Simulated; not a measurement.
RuS₂ in space group Pa-3 (No. 205; Ru on 4a, S on 8c), PBEsol in a plane-wave PAW code, all energies at zero smearing, with the estimated change up to a 700 eV cutoff added, with one set of potentials and settings (totals compare only within such a set). Cell of 12 atoms (4 Ru, 8 S): -30353.652 eV.

```tsv
element	reference phase	E (eV/atom)
Ru	P6_3/mmc, 2 atoms in the cell	-5816.5026
S	Fddd, 32 atoms in the cell	-884.8920
```

Formation energy per atom, worked out: (-30353.652 − 4×(-5816.5026) − 8×(-884.8920))/12 = -0.709 eV/atom (-68 kJ per mol of atoms), at 0 K, without zero-point energy or fitted corrections.

Measured, for comparison: ΔH_f (eV/atom) -0.71 [room temperature; 298 K; as given in Amanda Wang, Ryan Kingsbury, Matthew McDermott et al., Scientific Reports (2021), doi:10.1038/s41598-021-94550-5] against -0.71. The calculation is for a static lattice.

Symmetry was held in the PBEsol relaxation. The run is not spin-polarised. The references are the lowest solids computed at this level, not always the standard phases.

Potentials: the later of the program's two PAW sets.
